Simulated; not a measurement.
Results of r²SCAN (PAW) for rock-salt BaO.

Run with plane-wave cutoff 560 eV, 10×10×10 k mesh, Fermi–Dirac smearing 0.01 eV, scalar-relativistic PAW data made under PBE.

Equation-of-state points:

```tsv
V (Å³/atom)	E − E_lowest (meV/atom)	P (GPa)
20.022	20.33	5.40
20.447	8.69	3.39
20.873	2.09	1.60
21.299	0.00	0.00
21.725	1.94	-1.43
22.151	7.49	-2.72
22.577	16.28	-3.87
```

Question: Estimate the bulk modulus from the pressures at 20.873 and 21.725 Å³/atom, and compare it with a fit to all energies.

Answer: B = −V dP/dV. Between V = 20.873 and 21.725 Å³/atom, dP/dV = (-1.43 − (1.60))/(21.725 − 20.873) = -3.56 GPa per Å³/atom; at the midpoint 21.299 Å³/atom this gives B ≈ 75.7 GPa. The third-order Birch–Murnaghan fit gives V0 = 21.300 Å³/atom, B0 = 75.8 GPa, B′ = 4.5, which lies within 1 % of that estimate.

Measured, for comparison: bulk modulus 74.1 GPa, equilibrium volume per atom 21.25 Å³/atom (300 K, no zero-point or thermal correction; as tabulated in Santana et al. (2016), arXiv:1608.06321). Computed less measured: bulk modulus +2.3 %, equilibrium volume per atom +0.2 %. A static lattice is as a rule a little smaller and stiffer than an uncorrected measurement, which can account for part of this in the bulk modulus.

Spin–orbit coupling is not included.

Static lattice: no zero-point or thermal effects.

The program is a code for electronic structure.
